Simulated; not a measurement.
A calculation on diamond-structure Si returned elastic constant C11 194 GPa, elastic constant C44 99.3 GPa, Voigt–Reuss–Hill shear modulus 84.9 GPa.

For reference: elastic constant C11 168 GPa (measured, low temperature, no zero-point or thermal correction; as tabulated in Tanner et al. (2021), arXiv:2110.11888); elastic constant C44 80.2 GPa (measured, low temperature, no zero-point or thermal correction; as tabulated in Tanner et al. (2021), arXiv:2110.11888).

Question: Which level of theory produced these numbers?
(A) PBEsol
(B) Hartree–Fock
(C) PBE0
(D) r²SCANh

Answer: B, Hartree–Fock

The others give: PBEsol 157 GPa, 73.5 GPa, 61.5 GPa; PBE0 171 GPa, 82.1 GPa, 69.1 GPa; r²SCANh 172 GPa, 83.2 GPa, 70.2 GPa.

Unless a cell is named, each level is at its own relaxed cell (Hartree–Fock 20.86, PBE0 20.08, PBEsol 20.05, r²SCANh 20.09 Å³/atom).

The program's density-functional and Hartree–Fock values are scalar-relativistic unless marked +SOC, with PAW data made under PBE.
